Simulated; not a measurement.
# Computed properties of ZnAu

ZnAu:
```
ZnAu
1.0
    3.14880     0.00000     0.00000
    0.00000     3.14880     0.00000
    0.00000     0.00000     3.14880
Au Zn
1 1
Direct
  0.00000   0.00000   0.00000
  0.50000   0.50000   0.50000
```

Space group Pm-3m (No. 221), CsCl type; conventional cell a = 3.1488 Å, b = 3.1488 Å, c = 3.1488 Å, α = 90.00°, β = 90.00°, γ = 90.00°.

Method: r²SCAN (plane waves, PAW). Structure relaxed to zero pressure with the same functional. Other levels are named where they apply.

Cell and energy:

- Volume per atom = 15.61 Å³
- Density = 13.95 g/cm³
- Formation energy from the elements (no fitted shifts) = -0.22 eV/atom

Electronic structure:

* **Electronic character**: metallic (no gap)
* **Density of states at the Fermi level**: 0.23 states/eV per atom (mean over ±0.08 eV)
* **Gap with spin–orbit coupling**: none (metallic)

Mechanics:

- Bulk modulus (Birch–Murnaghan fit) = 135 GPa
- Pressure derivative B′ = 5.4
- Elastic constants (relaxed ions, GPa) = C11 = 143, C12 = 131, C44 = 52.5
- Mechanical stability = stable (all eigenvalues of C positive)
- Hill bulk and shear moduli = 135 and 23.3 GPa
- Young's modulus = 66.2 GPa
- Poisson's ratio = 0.42
- Debye temperature from the elastic constants = 175 K

Phonons:

Highest zone-centre frequency: 136 cm^-1
Zone-centre stability: no imaginary mode at Γ

Charges:

Bader charges: Au -0.62, Zn +0.62 e

Measured values beside these (the calculation is for a static lattice, so differences also hold thermal and zero-point effects unless the basis says static lattice):

| quantity | measured | r²SCAN | basis and source |
|---|---|---|---|
| B₀ (GPa) | 131 | 135 | temperature not stated; as given in Niraj K. Nepal, Santosh Adhikari, Bimal Neupane et al., Physical review. B. (2020), arXiv:2007.11150 |
| ΔH_f (eV/atom) | -0.23 | -0.22 | temperature not stated; as given in Niraj K. Nepal, Santosh Adhikari, Bimal Neupane et al., Physical review. B. (2020), arXiv:2007.11150 |

The r²SCAN relaxation kept the symmetry of its start. As this level gives no gap, shear constants depend on the k-mesh and smearing (Fermi–Dirac, 0.1 eV here). As this level gives no gap, phonon frequencies hold no LO–TO term and depend on the k-mesh and smearing (Fermi–Dirac, 0.1 eV here). The references are the lowest solids computed at this level, not always the standard phases. Scalar-relativistic: spin–orbit coupling is off unless named, which matters more the heavier the elements.

Potentials: the later of the program's two PAW sets.
